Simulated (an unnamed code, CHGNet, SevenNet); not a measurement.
## Elastic constant C11 of B20 (FeSi-type) FeSi: levels of theory against measurement

Reference value: 317 GPa (measured, temperature not stated, not corrected to a static lattice; as tabulated in S\"ule et al. (2014), arXiv:1401.1310).

**Question.** What do CHGNet 0.3.0, CHGNet-r²SCAN, SevenNet-l3i5, LDA, PBE, PBEsol give, and how far is each from the reference?

**Answer.** 
```json
[
 {"level (code)": "CHGNet 0.3.0 (CHGNet)", "value (GPa)": "139", "cell (Å³/atom)": "10.95", "difference (%)": "-56"},
 {"level (code)": "CHGNet-r²SCAN (CHGNet)", "value (GPa)": "101", "cell (Å³/atom)": "10.63", "difference (%)": "-68"},
 {"level (code)": "SevenNet-l3i5 (SevenNet)", "value (GPa)": "250", "cell (Å³/atom)": "11.01", "difference (%)": "-21"},
 {"level (code)": "LDA (unnamed code)", "value (GPa)": "437", "cell (Å³/atom)": "10.42", "difference (%)": "+38"},
 {"level (code)": "PBE (unnamed code)", "value (GPa)": "384", "cell (Å³/atom)": "11.00", "difference (%)": "+21"},
 {"level (code)": "PBEsol (unnamed code)", "value (GPa)": "421", "cell (Å³/atom)": "10.67", "difference (%)": "+33"}
]
```

The reference's temperature isn't stated, so close values are not ranked against it. Off by more than 25 % (a bound picked here): CHGNet 0.3.0 (-56 %), CHGNet-r²SCAN (-68 %), LDA (+38 %), PBEsol (+33 %).

The measured value isn't corrected to a static lattice, so vibrations enter the comparison. A static lattice is as a rule stiffer than a warm one, by over a tenth in soft solids. The crystal itself was run without spin with LDA, PBE, PBEsol. Each level is taken at its own relaxed cell. The unnamed code's density-functional and Hartree–Fock values are scalar-relativistic unless marked +SOC, with PAW data made under PBE.

Machine-learned potentials (CHGNet 0.3.0, CHGNet-r²SCAN, SevenNet-l3i5) are trained on DFT data, which may include these solids.

Differences are worked out from the printed values.

The unnamed code is a program for electronic structure.
